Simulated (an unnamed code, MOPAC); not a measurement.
Reaction (SMILES): OO (H2O2) [hydrogen peroxide] -> 2 [OH] (HO) (the O-O bond breaks)

Wanted: bond dissociation energy (enthalpy at 298 K), in kcal/mol. Set-up: dispersion terms only where a functional's name holds one; no spin-orbit coupling; open shells spin-unrestricted; non-relativistic. First-principles rows: single points at B3LYP-D3(BJ) geometries (unnamed code), with unscaled harmonic terms from B3LYP/6-31G* at its own minima. Semi-empirical rows: MOPAC heats of formation at their own minima for 298 K.

| species | coefficient | E at B3LYP/STO-3G (unnamed code), Eh | E at PBE0/def2-TZVPD (unnamed code), Eh | H(298 K) - E, kcal/mol | heat of formation at PM3 (MOPAC), kcal/mol |
|---|---|---|---|---|---|
| OO (H2O2) | -1 | -149.43993 | -151.45739 | 19.11 | -40.80 |
| [OH] (HO) | +2 | -74.65936 | -75.68758 | 7.28 | 2.84 |

Measured values: Active Thermochemical Tables 1.112 (ions: stationary electron), as tabulated in the package chemicals; G2/97 table in ASE (Curtiss et al.), whose older heat of formation for HO is somewhat too high, so that the bond energy below is slightly too high as well and the true errors lie slightly higher (less negative for the levels that fall below it); they hold spin-orbit and core effects, anharmonicity.  Value to compare with, the measured value: 51.2 kcal/mol. 1 Eh = 627.5095 kcal/mol.

Problem. Compute it at each level from the table, and compare with the measured value.

Solution. 
- B3LYP/STO-3G: the sum of coefficient times E is 0.12121 Eh, or 76.06 kcal/mol; the thermal terms add -4.55. Result: 71.5 kcal/mol. Its error against the measured value is 20.3 kcal/mol.
- PBE0/def2-TZVPD: the sum of coefficient times E is 0.08223 Eh, or 51.60 kcal/mol; the thermal terms add -4.55. Result: 47.1 kcal/mol. Its error against the measured value is -4.1 kcal/mol.
- PM3: the sum of coefficient times heat of formation is 46.48 kcal/mol; it needs no thermal term. Its error against the measured value is -4.7 kcal/mol.
